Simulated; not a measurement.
Task: Cu3Au (Cu3Au type, Pm-3m) is relaxed with plane-wave PAW PBE. What lattice parameters of the conventional cell result?

Result: a = 3.781 Å.

Measured, for comparison: a (Å) 3.750 [temperature not stated; as given in Niraj K. Nepal, Santosh Adhikari, Jefferson E. Bates et al., Physical review. B. (2019), arXiv:1905.09348] against 3.781. The calculation is for a static lattice.

The PBE relaxation kept the symmetry of its start. The run is not spin-polarised. Scalar-relativistic: spin–orbit coupling is off unless named, which matters more the heavier the elements.

Potentials: the later of the program's two PAW sets.
